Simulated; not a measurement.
A calculation on rock-salt SnTe (cubic form, which distorts at low temperature) returned lattice constant a 6.288 Å, formation enthalpy -0.277 eV/atom.

For reference: lattice constant a 6.316 Å (measured, room temperature, not corrected to a static lattice; as tabulated in Maiti et al. (2022), arXiv:2109.01420); formation enthalpy -0.315 ± 0.004 eV/atom (measured, 298 K, copied from a table, unchecked, not corrected to a static lattice; as tabulated in Wang et al. (2021), doi:10.1038/s41598-021-94550-5).

Question: Which level of theory produced these numbers?
A. LDA
B. PBE0
C. PBEsol
D. r²SCAN-D4

Answer: C, PBEsol

The others give: r²SCAN-D4 6.339 Å, -0.322 eV/atom; PBE0 6.366 Å, -0.331 eV/atom; LDA 6.235 Å, -0.272 eV/atom.

Unless a cell is named, each level is at its own relaxed cell (LDA 30.30, PBE0 32.25, PBEsol 31.07, r²SCAN-D4 31.84 Å³/atom).

Caveats: symmetry holds this phase in the static calculation, where it need not be a minimum (r²SCAN-D4, PBE0, LDA, PBEsol); the gap of the solid is closed in this run (LDA, PBEsol). The program's density-functional and Hartree–Fock values are scalar-relativistic unless marked +SOC, with PAW data made under PBE.
